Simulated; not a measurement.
Chalcopyrite ZnSnAs2, treated with r²SCAN+SOC (plane waves, PAW).

Settings: plane-wave cutoff 560 eV, 8×8×8 k mesh, Fermi–Dirac smearing 0.01 eV, PAW data made under PBE.

Cell (relaxed at this level):

Space group I-42d (No. 122); a = b = 5.863 Å, c = 11.765 Å, α = β = γ = 90.00°

```json
[
 {"atom": "Zn", "site": "4a", "symmetry": "-4..", "x": "0.0000", "y": "0.0000", "z": "0.0000"},
 {"atom": "Sn", "site": "4b", "symmetry": "-4..", "x": "0.0000", "y": "0.0000", "z": "0.5000"},
 {"atom": "As", "site": "8d", "symmetry": ".2.", "x": "0.2267", "y": "0.2500", "z": "0.1250"}
]
```
(The calculation used a cell of 8 atoms; values per cell refer to that cell.)

Problem. Give the computed bulk modulus, band gap and pressure derivative B′ of the bulk modulus.

Solution. 
- bulk modulus = 62.2 GPa
- band gap = 0.24 eV (direct)
- pressure derivative B′ of the bulk modulus = 4.6

Measured, for comparison: band gap 0.75 eV (temperature not stated, not corrected to a static lattice, direct or pseudo-direct at Γ, our sources range from 0.65 to 0.75; as tabulated in Ghosh et al. (2024), arXiv:2401.16805). Computed (rounded) less measured: band gap -0.51 eV (-0.41 eV to -0.51 eV over the range).

Note: the bulk modulus comes from volumes at which shape and atoms were relaxed.

Computed values are for the static lattice.

It cost very roughly 7 core-hours of CPU time.
